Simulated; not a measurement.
**H₂ClO (doublet): correlated methods under varied settings at distance O1–H3 along a hydrogen transfer = 1.061 Å**

What do other methods and options give for H₂ClO (doublet) at this geometry, and how long do they take?

The runs use an electronic-structure code, Gaussian basis; the settings change from run to run.

6 further runs of the same task are left out: 4 that didn't finish, 2 set aside as unsound or not needed.

### 1 The system

The geometry derives from fragments relaxed apart (PBE0/def2-TZVP) and kept rigid, so it is no stationary point. A hydrogen atom is moved between rigid fragments.

4 atoms, charge 0, spin multiplicity 2.

Atoms are counted from 1 here; the program's logs count them from 0.

Bond lengths: O1–H2 0.960 Å, O1–H3 1.061 Å, H3–Cl4 1.603 Å. Angles: H2–O1–H3 105.1°, O1–H3–Cl4 180.0°.

### 2 CASSCF(5,3)/cc-pVDZ

Contents of in.yaml:

```yaml
crystal:
  periodic: [false, false, false]
  atoms:
    - {symbol: O, position_ang: [-0.868923, -0.231644, 0.000000]}
    - {symbol: H, position_ang: [-1.118232, 0.694932, 0.000000]}
    - {symbol: H, position_ang: [0.192077, -0.231644, 0.000000]}
    - {symbol: Cl, position_ang: [1.795077, -0.231644, 0.000000]}
basis:
  gaussian: {orbitals: cc-pVDZ}
magnetization: {spin_polarized: false, initial_magnetization: 1}
correlation: {active_space: {window: {electrons: 5, orbitals: 3}}}
output: {forces: true}
```

On the command line:

```sh
dft run in.yaml --threads 1 --pin off --events-out ev --progress --plain --max-ram 2393MiB
```

Log:

```text
Functional definition: HF
  name "HF"
  cite "Fock, Z. Phys. 61, 126 (1930) doi:10.1007/BF01340294"
  parent pbe
  exchange = exact_x
  correlation = 0
412 factors; integrals over basis functions are off by at most 1.4e-3 eV
mean field evaluation 1: about -14567.6781 eV, gradient 3.5e1 eV
mean field evaluation 2: about -14567.6949 eV, gradient 3.5e1 eV
mean field evaluation 4: about -14569.2487 eV, gradient 1.9e1 eV
mean field evaluation 8: about -14570.1258 eV, gradient 1.0e0 eV
mean field evaluation 16: about -14570.1437 eV, gradient 5.2e-1 eV
mean field evaluation 32: about -14570.2679 eV, gradient 1.6e-6 eV
mean field evaluation 64: about -14570.1989 eV, gradient 4.4e0 eV
mean field evaluation 96: about -14570.1986 eV, gradient 2.2e-1 eV
mean field evaluation 128: about -14570.1388 eV, gradient 1.7e-2 eV
mean field evaluation 160: about -14567.6773 eV, gradient 3.5e1 eV
mean field -14570.26787172 eV, -535.4474682035 hartree, gradient 1.6e-6 eV, S^2 0.750000; 14 other end points of the search recorded, 0 dependent functions left out
reference -14570.26787172 eV, -535.4474682035 hartree; 14, 13 occupied and 28, 29 virtual orbitals, 412 factors
state -14570.26787172 eV, -535.4474682035 hartree
the calculation of the forces begins
Total energy: -14570.26787172 eV, -535.4474682035 hartree
Atom 0 at    -0.868923    -0.231644     0.000000 Å, force     2.801563     0.403394     0.000000 eV/Å
Atom 1 at    -1.118232     0.694932     0.000000 Å, force     0.376439    -0.514319     0.000000 eV/Å
Atom 2 at     0.192077    -0.231644     0.000000 Å, force    -5.506000     0.046743    -0.000000 eV/Å
Atom 3 at     1.795077    -0.231644     0.000000 Å, force     2.327998     0.064182     0.000000 eV/Å
Dipole moment:     0.179705     0.337235    -0.000000 e Å
```

Wall time 2.7 s (1 thread of Arm Neoverse V1, shared host).

From the report: 3 determinants; active occupations 2.00, 2.00, 1.00. With so small a space the active step adds no correlation: the energy is the mean field's.

### 3 BCCD on UHF/6-31G

Changes to in.yaml since step 2:

```diff
@@ -8,5 +8,4 @@
 basis:
-  gaussian: {orbitals: cc-pVDZ}
-magnetization: {spin_polarized: false, initial_magnetization: 1}
-correlation: {active_space: {window: {electrons: 5, orbitals: 3}}}
-output: {forces: true}
+  gaussian: {orbitals: 6-31G}
+magnetization: {spin_polarized: true, initial_magnetization: 1}
+correlation: {method: bccd, electrons: valence}
```

The command is unchanged.

Log, cut to the lines that bear on the results:

```text
Functional definition: HF
  name "HF"
  cite "Fock, Z. Phys. 61, 126 (1930) doi:10.1007/BF01340294"
  parent pbe
[...]
279 factors; integrals over basis functions are off by at most 3.1e-4 eV
[...]
mean field -14568.50810334 eV, -535.3827979084 hartree, gradient 7.2e-6 eV, S^2 0.778428; 14 other end points of the search recorded, 0 dependent functions left out
determinant -14568.50810334 eV, -535.3827979084 hartree, with singles and doubles -14573.30167152 eV, -535.5589582896 hartree
determinant -14568.21996893 eV, -535.3722091638 hartree, with singles and doubles -14572.88394236 eV, -535.5436070264 hartree
determinant -14568.18312249 eV, -535.3708550822 hartree, with singles and doubles -14572.79716043 eV, -535.5404178491 hartree
determinant -14567.81209585 eV, -535.3572201047 hartree, with singles and doubles -14571.93201137 eV, -535.5086242077 hartree
determinant -14568.50810334 eV, -535.3827979084 hartree, with singles and doubles -14573.30202952 eV, -535.5589714459 hartree
determinant -14568.21996893 eV, -535.3722091638 hartree, with singles and doubles -14572.89921428 eV, -535.5441682589 hartree
determinant -14568.18312249 eV, -535.3708550822 hartree, with singles and doubles -14572.78845879 eV, -535.5400980697 hartree
6 core orbitals not correlated: weight in the atoms' cores, before any rotation towards them, 1.000 or more for the frozen orbitals, at most 0.000 for the correlated occupied ones
reference -14568.50810334 eV, -535.3827979084 hartree; 8, 7 occupied and 12, 13 virtual orbitals, 279 factors
second order -4.40490152 eV of doubles, -0.00000000 eV of singles
cycle   1  -4.78125310 eV  change    1.3e-2 eV  update   5.6e-3
[...]
cycle  11  -4.78126770 eV  change   -6.9e-6 eV  update   1.5e-5
Total energy: -14573.28937104 eV, -535.5585062554 hartree
```

Wall time 1.8 s (1 thread of Arm Neoverse V1, shared host).

From the report: ⟨S²⟩ of the determinant 0.778 (pure doublet: 0.75); correlation -4.7813 eV; largest double amplitude 0.05.

### 4 CASSCF(7,6)/def2-SVP

Changes to in.yaml since step 3:

```diff
@@ -8,4 +8,4 @@
 basis:
-  gaussian: {orbitals: 6-31G}
-magnetization: {spin_polarized: true, initial_magnetization: 1}
-correlation: {method: bccd, electrons: valence}
+  gaussian: {orbitals: def2-SVP}
+magnetization: {spin_polarized: false, initial_magnetization: 1}
+correlation: {active_space: {window: {electrons: 7, orbitals: 6}}}
```

Launched as before.

Log, cut to the lines that bear on the results:

```text
Functional definition: HF
  name "HF"
  cite "Fock, Z. Phys. 61, 126 (1930) doi:10.1007/BF01340294"
  parent pbe
[...]
393 factors; integrals over basis functions are off by at most 1.6e-3 eV
[...]
mean field -14564.33375974 eV, -535.2293936104 hartree, gradient 4.4e-6 eV, S^2 0.750000; 13 other end points of the search recorded, 0 dependent functions left out
reference -14564.33375974 eV, -535.2293936104 hartree; 14, 13 occupied and 28, 29 virtual orbitals, 393 factors
state -14566.00707350 eV, -535.2908867570 hartree
Total energy: -14566.00707350 eV, -535.2908867570 hartree
```

It took 2.8 s on 1 thread of Arm Neoverse V1, shared host.

From the report: 300 determinants; active occupations 2.00, 1.98, 1.97, 1.00, 0.03, 0.02.

### 5 MP2 on ROHF/cc-pVDZ

Changes to in.yaml since step 4:

```diff
@@ -8,4 +8,5 @@
 basis:
-  gaussian: {orbitals: def2-SVP}
+  gaussian: {orbitals: cc-pVDZ}
 magnetization: {spin_polarized: false, initial_magnetization: 1}
-correlation: {active_space: {window: {electrons: 7, orbitals: 6}}}
+correlation: {method: mp2, electrons: valence}
+scf: {lower_state_search: full}
```

The command is unchanged.

Log, cut to the lines that bear on the results:

```text
Functional definition: HF
  name "HF"
  cite "Fock, Z. Phys. 61, 126 (1930) doi:10.1007/BF01340294"
  parent pbe
[...]
412 factors; integrals over basis functions are off by at most 1.4e-3 eV
[...]
mean field -14570.26787172 eV, -535.4474682035 hartree, gradient 1.4e-6 eV, S^2 0.750000; 19 other end points of the search recorded, 0 dependent functions left out
[...]
6 core orbitals not correlated: weight in the atoms' cores, before any rotation towards them, 1.000 or more for the frozen orbitals, at most 0.000 for the correlated occupied ones
reference -14570.26787172 eV, -535.4474682035 hartree; 8, 7 occupied and 28, 29 virtual orbitals, 412 factors
second order -9.06236965 eV of doubles, -0.11465008 eV of singles
Total energy: -14579.44489146 eV, -535.7847174584 hartree
```

It took 2.4 s on 1 thread of Arm Neoverse V1, shared host.

### 6 MRCISD+Q(relaxed)(5,4)/6-31G

Changes to in.yaml since step 5:

```diff
@@ -8,5 +8,5 @@
 basis:
-  gaussian: {orbitals: cc-pVDZ}
+  gaussian: {orbitals: 6-31G}
 magnetization: {spin_polarized: false, initial_magnetization: 1}
-correlation: {method: mp2, electrons: valence}
-scf: {lower_state_search: full}
+correlation: {method: fic_mrcisd_q_relaxed, electrons: outside_noble_gas, active_space: {window: {electrons: 5, orbitals: 4}}}
+accuracy: high
```

The command is unchanged.

Log, cut to the lines that bear on the results:

```text
Functional definition: HF
  name "HF"
  cite "Fock, Z. Phys. 61, 126 (1930) doi:10.1007/BF01340294"
  parent pbe
[...]
497 factors; integrals over basis functions are off by at most 4.2e-9 eV
[...]
mean field -14568.33696695 eV, -535.3765087620 hartree, gradient 1.4e-8 eV, S^2 0.750000; 13 other end points of the search recorded, 0 dependent functions left out
reference -14568.33696695 eV, -535.3765087620 hartree; 14, 13 occupied and 12, 13 virtual orbitals, 497 factors
state -14569.19864768 eV, -535.4081749445 hartree
contracted CI cycle   1: correlation 0.00000000 eV, 0.0000000000 hartree, residual 1.84e1 eV
contracted CI cycle   2: correlation -3.73004887 eV, -0.1370767676 hartree, residual 3.62e0 eV
contracted CI cycle   3: correlation -3.90009730 eV, -0.1433259321 hartree, residual 1.27e0 eV
[...]
contracted CI cycle   9: correlation -3.92718642 eV, -0.1443214389 hartree, residual 1.32e-2 eV
contracted CI cycle  10: correlation -3.92718948 eV, -0.1443215513 hartree, residual 5.55e-3 eV
contracted CI cycle  11: correlation -3.92719006 eV, -0.1443215728 hartree, residual 2.24e-3 eV
contracted CI cycle  12: correlation -3.92719019 eV, -0.1443215777 hartree, residual 1.30e-3 eV
contracted CI cycle  13: correlation -3.92719024 eV, -0.1443215793 hartree, residual 8.05e-4 eV
contracted CI cycle  14: correlation -3.92719025 eV, -0.1443215799 hartree, residual 4.46e-4 eV
contracted CI cycle  15: correlation -3.92719026 eV, -0.1443215800 hartree, residual 1.68e-4 eV
contracted CI cycle  16: correlation -3.92719026 eV, -0.1443215800 hartree, residual 5.85e-5 eV
contracted CI cycle  17: correlation -3.92719026 eV, -0.1443215800 hartree, residual 2.12e-5 eV
state -14569.19864768 eV, -535.4081749445 hartree; corrected -14573.33214797 eV, -535.5600782785 hartree
Total energy: -14573.33214797 eV, -535.5600782785 hartree
```

Run time: 1.9 s. Hardware: 1 thread of Arm Neoverse V1, shared host.

From the report: 24 determinants; active occupations 2.00, 1.97, 1.00, 0.03.

### 7 CCSD(T) on UHF/6-31++G**

Contents of in.yaml:

```yaml
crystal:
  periodic: [false, false, false]
  atoms:
    - {symbol: O, position_ang: [-0.868923, -0.231644, 0.000000]}
    - {symbol: H, position_ang: [-1.118232, 0.694932, 0.000000]}
    - {symbol: H, position_ang: [0.192077, -0.231644, 0.000000]}
    - {symbol: Cl, position_ang: [1.795077, -0.231644, 0.000000]}
basis:
  gaussian: {orbitals: "6-31++G**"}
magnetization: {spin_polarized: true, initial_magnetization: 1}
correlation: {method: ccsd_t, electrons: outside_noble_gas}
accuracy: high
scf: {lower_state_search: light}
```

The command is unchanged.

Log, cut to the lines that bear on the results:

```text
Functional definition: HF
  name "HF"
  cite "Fock, Z. Phys. 61, 126 (1930) doi:10.1007/BF01340294"
  parent pbe
[...]
969 factors; integrals over basis functions are off by at most 4.0e-9 eV
[...]
mean field -14569.89976373 eV, -535.4339404842 hartree, gradient 1.8e-8 eV, S^2 0.781633; 14 other end points of the search recorded, 0 dependent functions left out
determinant -14569.89976373 eV, -535.4339404842 hartree, with singles and doubles -14579.32071993 eV, -535.7801542389 hartree
determinant -14569.76916969 eV, -535.4291412420 hartree, with singles and doubles -14579.15534594 eV, -535.7740768568 hartree
determinant -14569.72617934 eV, -535.4275613756 hartree, with singles and doubles -14579.08689252 eV, -535.7715612401 hartree
determinant -14569.29431548 eV, -535.4116906717 hartree, with singles and doubles -14577.94763961 eV, -535.7296944677 hartree
determinant -14569.89976373 eV, -535.4339404842 hartree, with singles and doubles -14579.34064682 eV, -535.7808865386 hartree
determinant -14569.76916969 eV, -535.4291412420 hartree, with singles and doubles -14579.18163503 eV, -535.7750429631 hartree
determinant -14569.72617934 eV, -535.4275613756 hartree, with singles and doubles -14579.08944917 eV, -535.7716551952 hartree
6 core orbitals not correlated: weight in the atoms' cores, before any rotation towards them, 1.000 or more for the frozen orbitals, at most 0.000 for the correlated occupied ones
reference -14569.89976373 eV, -535.4339404842 hartree; 8, 7 occupied and 40, 41 virtual orbitals, 969 factors
second order -8.76238952 eV of doubles, -0.00000000 eV of singles
cycle   1  -9.44088356 eV  change   -4.7e-7 eV  update   2.9e-6
[...]
cycle  17  -9.44088272 eV  change  -3.5e-10 eV  update   1.0e-9
perturbative correction -0.19448773 eV, -0.0071472923 hartree
Total energy: -14579.53513418 eV, -535.7880338172 hartree
```

It took 22 s on 1 thread of Arm Neoverse V1, shared host.

From the report: ⟨S²⟩ of the determinant 0.782 (pure doublet: 0.75); correlation -9.6354 eV; T1 0.018; largest double amplitude 0.04.

### 8 CISD/aug-cc-pVDZ

Contents of in.yaml:

```yaml
crystal:
  periodic: [false, false, false]
  atoms:
    - {symbol: O, position_ang: [-0.868923, -0.231644, 0.000000]}
    - {symbol: H, position_ang: [-1.118232, 0.694932, 0.000000]}
    - {symbol: H, position_ang: [0.192077, -0.231644, 0.000000]}
    - {symbol: Cl, position_ang: [1.795077, -0.231644, 0.000000]}
basis:
  gaussian: {orbitals: aug-cc-pVDZ}
magnetization: {spin_polarized: false, initial_magnetization: 1}
correlation: {active_space: {ras: {orbitals: [7, 1, 54], electrons: 15, max_holes: 2, max_particles: 2}, fixed_orbitals: true}}
```

Same command.

Log, cut to the lines that bear on the results:

```text
Functional definition: HF
  name "HF"
  cite "Fock, Z. Phys. 61, 126 (1930) doi:10.1007/BF01340294"
  parent pbe
[...]
651 factors; integrals over basis functions are off by at most 9.4e-4 eV
[...]
mean field -14570.63818592 eV, -535.4610769992 hartree, gradient 2.5e-6 eV, S^2 0.750000; 11 other end points of the search recorded, 0 dependent functions left out
reference -14570.63818592 eV, -535.4610769992 hartree; 14, 13 occupied and 54, 55 virtual orbitals, 651 factors
state -14580.24318762 eV, -535.8140543013 hartree
Total energy: -14580.24318762 eV, -535.8140543013 hartree
```

Run time: 21 s. Hardware: 1 thread of Arm Neoverse V1, shared host.

From the report: 189,746 determinants.

### 9 CCSDT on ROHF/6-31G

Changes to in.yaml since step 8:

```diff
@@ -8,4 +8,6 @@
 basis:
-  gaussian: {orbitals: aug-cc-pVDZ}
+  gaussian: {orbitals: 6-31G}
 magnetization: {spin_polarized: false, initial_magnetization: 1}
-correlation: {active_space: {ras: {orbitals: [7, 1, 54], electrons: 15, max_holes: 2, max_particles: 2}, fixed_orbitals: true}}
+hamiltonian: {pseudopotentials: {relativity: none}}
+correlation: {method: ccsdt, electrons: all, diis_vectors: 2}
+accuracy: high
```

Same command.

Log, cut to the lines that bear on the results:

```text
Functional definition: HF
  name "HF"
  cite "Fock, Z. Phys. 61, 126 (1930) doi:10.1007/BF01340294"
  parent pbe
[...]
497 factors; integrals over basis functions are off by at most 4.2e-9 eV
[...]
mean field -14568.33696695 eV, -535.3765087620 hartree, gradient 1.4e-8 eV, S^2 0.750000; 14 other end points of the search recorded, 0 dependent functions left out
[...]
determinant -14568.33696695 eV, -535.3765087620 hartree, with singles and doubles -14573.38430614 eV, -535.5619950559 hartree
determinant -14568.20816956 eV, -535.3717755451 hartree, with singles and doubles -14572.97232663 eV, -535.5468550884 hartree
determinant -14568.17185343 eV, -535.3704409520 hartree, with singles and doubles -14572.88373392 eV, -535.5435993660 hartree
determinant -14568.33696695 eV, -535.3765087620 hartree, with singles and doubles -14573.38556345 eV, -535.5620412612 hartree
determinant -14568.20816956 eV, -535.3717755451 hartree, with singles and doubles -14572.98737053 eV, -535.5474079414 hartree
determinant -14568.17185343 eV, -535.3704409520 hartree, with singles and doubles -14572.87680806 eV, -535.5433448456 hartree
reference -14568.33696695 eV, -535.3765087620 hartree; 14, 13 occupied and 12, 13 virtual orbitals, 497 factors
second order -4.62007357 eV of doubles, -0.06493473 eV of singles
cycle   1  -4.79552127 eV  change   -1.1e-1 eV  update   6.6e-2
[...]
cycle  64  -5.11822262 eV  change   -2.4e-9 eV  update   2.6e-9
Total energy: -14573.45518957 eV, -535.5645999739 hartree
```

Run time: 42 s. Hardware: 1 thread of Arm Neoverse V1, shared host; peak memory 0.28 GiB.

From the report: correlation -5.1182 eV; T1 0.022; largest double amplitude 0.05.

### 10 The runs in one table

Where basis and cores are those of an earlier UCCSDT(Q)/cc-pVDZ run (-14580.3168 eV), and the state is the same kind, the miss against it is given.

| level | correlated | functions | energy (eV) | from UCCSDT(Q) (meV) | time |
| --- | --- | --- | --- | --- | --- |
| CASSCF(5,3)/cc-pVDZ |  | 42 | -14570.2679 | 10048.9 | 2.7 s |
| BCCD on UHF/6-31G | valence | 26 | -14573.2894 |  | 1.8 s |
| CASSCF(7,6)/def2-SVP |  | 42 | -14566.0071 |  | 2.8 s |
| MP2 on ROHF/cc-pVDZ | valence | 42 | -14579.4449 | 871.9 | 2.4 s |
| MRCISD+Q(relaxed)(5,4)/6-31G | outside noble gas | 26 | -14573.3321 |  | 1.9 s |
| CCSD(T) on UHF/6-31++G** | outside noble gas | 54 | -14579.5351 |  | 22 s |
| CISD/aug-cc-pVDZ | outside noble gas | 68 | -14580.2432 |  | 21 s |
| CCSDT on ROHF/6-31G | all | 26 | -14573.4552 |  | 42 s |

### 11 Results

| quantity | value |
| --- | --- |
| runs | 8 |
| quickest | BCCD on UHF/6-31G, 1.8 s |
| slowest | CCSDT on ROHF/6-31G, 42 s |

What this shows: Total energies in different bases, with other cores or another treatment of relativity can't be set against each other. CCSDT on ROHF/6-31G took 23 times as long as BCCD on UHF/6-31G; the jobs differ in more than the method. Hartree-Fock, CASSCF and CASCI lack dynamic correlation by design.
